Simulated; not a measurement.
**AlO (doublet): one geometry, many settings**

Aim: run AlO (doublet) at one geometry under a spread of methods and options, and see what each costs and gives.

Computed with an electronic-structure code, Gaussian basis. Level: the settings change from run to run.

28 further runs of the same task are left out: 7 for a known fault of the program, 8 that didn't finish, 13 set aside as unsound or not needed.

**1. The system**

The geometry is a PBE0/def2-TZVPD stationary point (not a proven minimum) of the parent state, kept for this charge and spin.

2 atoms, charge 0, spin multiplicity 2.

Atoms are counted from 1 here; the program's logs count them from 0.

Bond lengths: Al1–O2 1.657 Å.

**2. MP2 on UHF/6-31++G****

Contents of in.yaml:

```yaml
crystal:
  periodic: [false, false, false]
  atoms:
    - {symbol: Al, position_ang: [0.000000, 0.000000, 0.000000]}
    - {symbol: O, position_ang: [0.000000, 0.000000, 1.656900]}
basis:
  gaussian: {orbitals: "6-31++G**"}
magnetization: {spin_polarized: true, initial_magnetization: 1}
correlation: {method: mp2, electrons: all}
output: {forces: true}
```

Launch:

```bash
$ dft run in.yaml --threads 1 --pin off --events-out ev --progress --plain --max-ram 2393MiB
```

Log (excerpt; [...] marks lines left out):

```text
Functional definition: HF
  name "HF"
  cite "Fock, Z. Phys. 61, 126 (1930) doi:10.1007/BF01340294"
  parent pbe
[...]
346 factors; integrals over basis functions are off by at most 7.4e-4 eV
[...]
mean field -8618.96640240 eV, -316.7411731429 hartree, gradient 2.0e-6 eV, S^2 0.892823; 20 other end points of the search recorded, 0 dependent functions left out
reference -8618.96640240 eV, -316.7411731429 hartree; 11, 10 occupied and 31, 32 virtual orbitals, 346 factors
second order -5.22821885 eV of doubles, -0.00000000 eV of singles
[...]
Total energy: -8624.19462125 eV, -316.9333066420 hartree
Atom 0 at     0.000000     0.000000     0.000000 Å, force     0.000000     0.000000    -3.647216 eV/Å
Atom 1 at     0.000000     0.000000     1.656900 Å, force    -0.000000    -0.000000     3.647216 eV/Å
Dipole moment:    -0.155301    -0.000000    -0.258404 e Å
```

It took 1.5 s on 1 thread of Intel Xeon 6975P-C, shared host.

From the report: ⟨S²⟩ of the determinant 0.893 (pure doublet: 0.75).

**3. CISDT/STO-3G**

Contents of in.yaml:

```yaml
crystal:
  periodic: [false, false, false]
  atoms:
    - {symbol: Al, position_ang: [0.000000, 0.000000, 0.000000]}
    - {symbol: O, position_ang: [0.000000, 0.000000, 1.656900]}
basis:
  gaussian: {orbitals: STO-3G}
magnetization: {spin_polarized: false, initial_magnetization: 1}
correlation: {active_space: {ras: {orbitals: [4, 1, 3], electrons: 9, max_holes: 3, max_particles: 3}, fixed_orbitals: true}}
output: {forces: true}
```

Launched as before.

Log (excerpt; [...] marks lines left out):

```text
Functional definition: HF
  name "HF"
  cite "Fock, Z. Phys. 61, 126 (1930) doi:10.1007/BF01340294"
  parent pbe
[...]
162 factors; integrals over basis functions are off by at most 2.1e-5 eV
[...]
mean field -8511.60749380 eV, -312.7958060225 hartree, gradient 6.5e-7 eV, S^2 0.750000; 13 other end points of the search recorded, 0 dependent functions left out
reference -8511.60749380 eV, -312.7958060225 hartree; 11, 10 occupied and 3, 4 virtual orbitals, 162 factors
state -8513.47989733 eV, -312.8646155831 hartree
[...]
Total energy: -8513.47989733 eV, -312.8646155831 hartree
Atom 0 at     0.000000     0.000000     0.000000 Å, force    -0.000000     0.000000     2.399307 eV/Å
Atom 1 at     0.000000     0.000000     1.656900 Å, force     0.000000    -0.000000    -2.399307 eV/Å
Dipole moment:    -0.000000    -0.000000    -0.522351 e Å
```

Wall time 0.24 s (1 thread of Intel Xeon 6975P-C, shared host).

From the report: 447 determinants.

**4. CASSCF(3,5)/def2-SVP**

Contents of in.yaml:

```yaml
crystal:
  periodic: [false, false, false]
  atoms:
    - {symbol: Al, position_ang: [0.000000, 0.000000, 0.000000]}
    - {symbol: O, position_ang: [0.000000, 0.000000, 1.656900]}
basis:
  gaussian: {orbitals: def2-SVP}
magnetization: {spin_polarized: false, initial_magnetization: 1}
correlation: {active_space: {window: {electrons: 3, orbitals: 5}, states: [{multiplicity: 2, weights: [1, 1, 1, 1]}, {multiplicity: 4, weights: [1]}]}}
```

Launched as before.

Log (excerpt; [...] marks lines left out):

```text
Functional definition: HF
  name "HF"
  cite "Fock, Z. Phys. 61, 126 (1930) doi:10.1007/BF01340294"
  parent pbe
[...]
485 factors; integrals over basis functions are off by at most 1.2e-7 eV
[...]
mean field -8615.21404753 eV, -316.6032766448 hartree, gradient 1.7e-6 eV, S^2 0.750000; 13 other end points of the search recorded, 0 dependent functions left out
reference -8615.21404753 eV, -316.6032766448 hartree; 11, 10 occupied and 21, 22 virtual orbitals, 485 factors
state -8615.74171091 eV, -316.6226679163 hartree
state -8614.69740939 eV, -316.5842905434 hartree
state -8612.50248636 eV, -316.5036286097 hartree
state -8610.76934688 eV, -316.4399369089 hartree
state -8612.97432250 eV, -316.5209682682 hartree
Total energy: -8613.33705521 eV, -316.5342984493 hartree
```

Run time: 4.1 s. Hardware: 1 thread of Intel Xeon 6975P-C, shared host.

From the report: 50 determinants; active occupations (of the averaged states) 1.18, 1.14, 0.46, 0.21, 0.01.

**5. HF/aug-cc-pVDZ**

Contents of in.yaml:

```yaml
crystal:
  periodic: [false, false, false]
  atoms:
    - {symbol: Al, position_ang: [0.000000, 0.000000, 0.000000]}
    - {symbol: O, position_ang: [0.000000, 0.000000, 1.656900]}
basis:
  gaussian: {orbitals: aug-cc-pVDZ}
magnetization: {spin_polarized: true, initial_magnetization: 1}
hamiltonian: {xc: hf}
scf: {lower_state_search: full}
output: {orbitals: {seedname: orbitals}}
```

Same command.

Log (excerpt; [...] marks lines left out):

```text
Functional definition: HF
  name "HF"
  cite "Fock, Z. Phys. 61, 126 (1930) doi:10.1007/BF01340294"
  parent pbe
[...]
492 factors; integrals over basis functions are off by at most 7.1e-4 eV
[...]
mean field -8619.59785941 eV, -316.7643787600 hartree, gradient 9.8e-6 eV, S^2 0.894908; 11 other end points of the search recorded, 0 dependent functions left out
reference -8619.59785941 eV, -316.7643787600 hartree; 11, 10 occupied and 39, 40 virtual orbitals, 492 factors
Total energy: -8619.59785941 eV, -316.7643787600 hartree
```

Run time: 1.4 s. Hardware: 1 thread of Intel Xeon 6975P-C, shared host.

From the report: ⟨S²⟩ of the determinant 0.895 (pure doublet: 0.75).

**6. NEVPT4(SD)(9,6)/STO-3G**

Contents of in.yaml:

```yaml
crystal:
  periodic: [false, false, false]
  atoms:
    - {symbol: Al, position_ang: [0.000000, 0.000000, 0.000000]}
    - {symbol: O, position_ang: [0.000000, 0.000000, 1.656900]}
basis:
  gaussian: {orbitals: STO-3G}
magnetization: {spin_polarized: false, initial_magnetization: 1}
correlation: {method: fic_nevpt4_sd, electrons: outside_noble_gas, active_space: {window: {electrons: 9, orbitals: 6}}}
```

Same command.

Log (excerpt; [...] marks lines left out):

```text
Functional definition: HF
  name "HF"
  cite "Fock, Z. Phys. 61, 126 (1930) doi:10.1007/BF01340294"
  parent pbe
[...]
162 factors; integrals over basis functions are off by at most 2.1e-5 eV
[...]
mean field -8511.60749380 eV, -312.7958060225 hartree, gradient 6.5e-7 eV, S^2 0.750000; 13 other end points of the search recorded, 0 dependent functions left out
reference -8511.60749380 eV, -312.7958060225 hartree; 11, 10 occupied and 3, 4 virtual orbitals, 162 factors
state -8512.00678311 eV, -312.8104796340 hartree
state -8512.00678311 eV, -312.8104796340 hartree; corrected -8512.94016797 eV, -312.8447808949 hartree
state -8511.98849454 eV, -312.8098075414 hartree
state -8511.98849454 eV, -312.8098075414 hartree; corrected -8512.95177576 eV, -312.8452074731 hartree
state -8511.98849454 eV, -312.8098075414 hartree; corrected -8512.95177576 eV, -312.8452074731 hartree
WARN: the results are in doubt because another end's mean lies 0.018 eV lower, and its corrected mean 0.012 eV higher
Total energy: -8512.95177576 eV, -312.8452074731 hartree
In doubt: another end's mean lies 0.018 eV lower, and its corrected mean 0.012 eV higher
```

Wall time 0.72 s (1 thread of Intel Xeon 6975P-C, shared host).

From the report: 17 determinants; active occupations 2.00, 2.00, 2.00, 1.96, 1.00, 0.04. Mind the lines of doubt at the end of the log.

**7. MRCISD+Q(5,3)/6-31G**

Contents of in.yaml:

```yaml
crystal:
  periodic: [false, false, false]
  atoms:
    - {symbol: Al, position_ang: [0.000000, 0.000000, 0.000000]}
    - {symbol: O, position_ang: [0.000000, 0.000000, 1.656900]}
basis:
  gaussian: {orbitals: 6-31G}
magnetization: {spin_polarized: false, initial_magnetization: 1}
correlation: {method: fic_mrcisd_q, electrons: outside_noble_gas, active_space: {window: {electrons: 5, orbitals: 3}}}
scf: {lower_state_search: off}
```

The command is unchanged.

Log (excerpt; [...] marks lines left out):

```text
Functional definition: HF
  name "HF"
  cite "Fock, Z. Phys. 61, 126 (1930) doi:10.1007/BF01340294"
  parent pbe
[...]
214 factors; integrals over basis functions are off by at most 1.4e-4 eV
[...]
mean field -8617.38586407 eV, -316.6830894306 hartree, gradient 2.3e-6 eV, S^2 0.750000; 0 other end points of the search recorded, 0 dependent functions left out
reference -8617.38586407 eV, -316.6830894306 hartree; 11, 10 occupied and 11, 12 virtual orbitals, 214 factors
state -8617.73396074 eV, -316.6958817472 hartree
contracted CI cycle   1: correlation 0.00000000 eV, 0.0000000000 hartree, residual 1.59e1 eV
contracted CI cycle   2: correlation -3.08682042 eV, -0.1134385581 hartree, residual 2.94e0 eV
contracted CI cycle   3: correlation -3.30417849 eV, -0.1214263199 hartree, residual 1.24e0 eV
contracted CI cycle   4: correlation -3.33615118 eV, -0.1226012946 hartree, residual 3.72e-1 eV
contracted CI cycle   5: correlation -3.33952325 eV, -0.1227252156 hartree, residual 1.20e-1 eV
contracted CI cycle   6: correlation -3.33982814 eV, -0.1227364204 hartree, residual 4.20e-2 eV
contracted CI cycle   7: correlation -3.33987020 eV, -0.1227379659 hartree, residual 1.35e-2 eV
contracted CI cycle   8: correlation -3.33987429 eV, -0.1227381165 hartree, residual 4.60e-3 eV
contracted CI cycle   9: correlation -3.33987475 eV, -0.1227381333 hartree, residual 1.38e-3 eV
state -8617.73396074 eV, -316.6958817472 hartree; corrected -8621.32796179 eV, -316.8279588497 hartree
WARN: 2 active orbitals are nearly empty or full. The corrections depend on them more than the energy does, and are more stable in an active space without them
Total energy: -8621.32796179 eV, -316.8279588497 hartree
Checks for a lower state left out: stability, starts, cluster_reference, orbital_swaps, neighbouring_geometries, increment
```

It took 0.27 s on 1 thread of Intel Xeon 6975P-C, shared host.

From the report: 1 determinant; active occupations 2.00, 2.00, 1.00. The report marks this result as in doubt.

**8. CCSD(T) on ROHF/aug-cc-pVDZ**

Contents of in.yaml:

```yaml
crystal:
  periodic: [false, false, false]
  atoms:
    - {symbol: Al, position_ang: [0.000000, 0.000000, 0.000000]}
    - {symbol: O, position_ang: [0.000000, 0.000000, 1.656900]}
basis:
  gaussian: {orbitals: aug-cc-pVDZ}
magnetization: {spin_polarized: false, initial_magnetization: 1}
correlation: {method: ccsd_t, electrons: valence}
```

Same command.

Log (excerpt; [...] marks lines left out):

```text
Functional definition: HF
  name "HF"
  cite "Fock, Z. Phys. 61, 126 (1930) doi:10.1007/BF01340294"
  parent pbe
[...]
492 factors; integrals over basis functions are off by at most 7.1e-4 eV
[...]
mean field -8619.47675326 eV, -316.7599281913 hartree, gradient 1.5e-6 eV, S^2 0.750000; 10 other end points of the search recorded, 0 dependent functions left out
[...]
determinant -8619.47675326 eV, -316.7599281913 hartree, with singles and doubles -8625.53632222 eV, -316.9826132432 hartree
determinant -8618.94502463 eV, -316.7403875243 hartree, with singles and doubles -8626.02358255 eV, -317.0005197299 hartree
determinant -8618.69196735 eV, -316.7310878409 hartree, with singles and doubles -8625.98837202 eV, -316.9992257670 hartree
determinant -8614.10386298 eV, -316.5624781152 hartree, with singles and doubles -8621.86980498 eV, -316.8478712198 hartree
[...]
determinant -8618.94502463 eV, -316.7403875243 hartree, with singles and doubles -8626.07919297 eV, -317.0025633751 hartree
determinant -8618.69196735 eV, -316.7310878409 hartree, with singles and doubles -8626.00293302 eV, -316.9997608739 hartree
determinant -8618.66655535 eV, -316.7301539671 hartree, with singles and doubles -8626.02752432 eV, -317.0006645872 hartree
determinant -8618.66655535 eV, -316.7301539671 hartree, with singles and doubles -8626.02200064 eV, -317.0004615958 hartree
6 core orbitals not correlated: weight in the atoms' cores, before any rotation towards them, 1.000 or more for the frozen orbitals, at most 0.000 for the correlated occupied ones
reference -8618.69196735 eV, -316.7310878409 hartree; 5, 4 occupied and 39, 40 virtual orbitals, 492 factors
second order -7.44063827 eV of doubles, -0.05600168 eV of singles
cycle   1  -7.31096744 eV  change   -1.8e-6 eV  update   3.7e-6
perturbative correction -0.43544465 eV, -0.0160022958 hartree
Total energy: -8626.43837944 eV, -317.0157632344 hartree
```

It took 5 s on 1 thread of Intel Xeon 6975P-C, shared host.

From the report: correlation -7.7464 eV; T1 0.058; largest double amplitude 0.05.

**9. CASSCF(3,10)/6-31G**

Contents of in.yaml:

```yaml
crystal:
  periodic: [false, false, false]
  atoms:
    - {symbol: Al, position_ang: [0.000000, 0.000000, 0.000000]}
    - {symbol: O, position_ang: [0.000000, 0.000000, 1.656900]}
basis:
  gaussian: {orbitals: 6-31G, point_charges: [{charge: 1.00, position_ang: [3.178, 0.714, -0.098]}]}
magnetization: {spin_polarized: false, initial_magnetization: 1}
correlation: {active_space: {window: {electrons: 3, orbitals: 10}}}
output: {forces: true}
```

Launched as before.

Log (excerpt; [...] marks lines left out):

```text
Functional definition: HF
  name "HF"
  cite "Fock, Z. Phys. 61, 126 (1930) doi:10.1007/BF01340294"
  parent pbe
[...]
214 factors; integrals over basis functions are off by at most 1.4e-4 eV
[...]
mean field -8617.84160246 eV, -316.6998375076 hartree, gradient 2.9e-8 eV, S^2 0.750000; 11 other end points of the search recorded, 0 dependent functions left out
reference -8617.84160246 eV, -316.6998375076 hartree; 11, 10 occupied and 11, 12 virtual orbitals, 214 factors
state -8618.66835757 eV, -316.7302201973 hartree
[...]
Total energy: -8618.66835757 eV, -316.7302201973 hartree
Atom 0 at     0.000000     0.000000     0.000000 Å, force     0.103194     0.023185    -3.726582 eV/Å
Atom 1 at     0.000000     0.000000     1.656900 Å, force     0.073546     0.016524     3.682788 eV/Å
Dipole moment:    -0.650801    -0.146215    -0.503510 e Å
```

Wall time 1.4 s (1 thread of Intel Xeon 6975P-C, shared host).

From the report: 450 determinants; active occupations 1.89, 1.00, 0.07, 0.03, 0.01, 0.00, 0.00, 0.00, 0.00, 0.00.

**10. CCSDT on UHF/cc-pVDZ**

Contents of in.yaml:

```yaml
crystal:
  periodic: [false, false, false]
  atoms:
    - {symbol: Al, position_ang: [0.000000, 0.000000, 0.000000]}
    - {symbol: O, position_ang: [0.000000, 0.000000, 1.656900]}
basis:
  gaussian: {orbitals: cc-pVDZ}
magnetization: {spin_polarized: true, initial_magnetization: 1}
correlation: {method: ccsdt, electrons: outside_noble_gas}
```

The command is unchanged.

Log (excerpt; [...] marks lines left out):

```text
Functional definition: HF
  name "HF"
  cite "Fock, Z. Phys. 61, 126 (1930) doi:10.1007/BF01340294"
  parent pbe
[...]
542 factors; integrals over basis functions are off by at most 1.2e-7 eV
[...]
mean field -8619.22103083 eV, -316.7505305651 hartree, gradient 4.1e-6 eV, S^2 0.909567; 21 other end points of the search recorded, 0 dependent functions left out
determinant -8619.22103083 eV, -316.7505305651 hartree, with singles and doubles -8624.86872227 eV, -316.9580793974 hartree
determinant -8619.19484704 eV, -316.7495683286 hartree, with singles and doubles -8624.80103380 eV, -316.9555918920 hartree
determinant -8618.89263090 eV, -316.7384620904 hartree, with singles and doubles -8625.30243370 eV, -316.9740179984 hartree
determinant -8616.69095857 eV, -316.6575521244 hartree, with singles and doubles -8621.42520284 eV, -316.8315323925 hartree
determinant -8615.98103880 eV, -316.6314630541 hartree, with singles and doubles -8621.11192943 eV, -316.8200198069 hartree
determinant -8619.22103083 eV, -316.7505305651 hartree, with singles and doubles -8624.79774774 eV, -316.9554711315 hartree
determinant -8619.19484704 eV, -316.7495683286 hartree, with singles and doubles -8624.80212461 eV, -316.9556319786 hartree
determinant -8618.89263090 eV, -316.7384620904 hartree, with singles and doubles -8625.33770629 eV, -316.9753142424 hartree
6 core orbitals not correlated: weight in the atoms' cores, before any rotation towards them, 1.000 or more for the frozen orbitals, at most 0.000 for the correlated occupied ones
reference -8618.89263090 eV, -316.7384620904 hartree; 5, 4 occupied and 21, 22 virtual orbitals, 542 factors
second order -5.52916422 eV of doubles, -0.00000000 eV of singles
cycle   1  -5.71778751 eV  change   -1.9e-1 eV  update   1.3e-1
[...]
cycle  26  -6.76690452 eV  change   -3.1e-7 eV  update   3.2e-7
Total energy: -8625.65953542 eV, -316.9871412448 hartree
```

It took 7.5 s on 1 thread of Intel Xeon 6975P-C, shared host.

From the report: ⟨S²⟩ of the determinant 0.799 (pure doublet: 0.75); correlation -6.7669 eV; T1 0.110; largest double amplitude 0.13.

**11. All runs side by side**

 † marks a result that the program doubts.

```csv
level,correlated,functions,energy (eV),time
MP2 on UHF/6-31++G**,all,42,-8624.1946,1.5 s
CISDT/STO-3G,outside noble gas,14,-8513.4799,0.24 s
"CASSCF(3,5)/def2-SVP (mean of several states)",,32,-8613.3371,4.1 s
HF/aug-cc-pVDZ,,50,-8619.5979,1.4 s
"NEVPT4(SD)(9,6)/STO-3G †",outside noble gas,14,-8512.9518,0.72 s
"MRCISD+Q(5,3)/6-31G †",outside noble gas,22,-8621.3280,0.27 s
CCSD(T) on ROHF/aug-cc-pVDZ,valence,50,-8626.4384,5 s
"CASSCF(3,10)/6-31G (beside a point charge)",,22,-8618.6684,1.4 s
CCSDT on UHF/cc-pVDZ,outside noble gas,32,-8625.6595,7.5 s
```

**12. What came out**

| quantity | value |
| --- | --- |
| runs | 9 |
| quickest | CISDT/STO-3G, 0.24 s |
| slowest | CCSDT on UHF/cc-pVDZ, 7.5 s |

In words: Total energies in different bases, with other cores or another treatment of relativity can't be set against each other. CCSDT on UHF/cc-pVDZ took 31 times as long as CISDT/STO-3G; the jobs differ in more than the method.
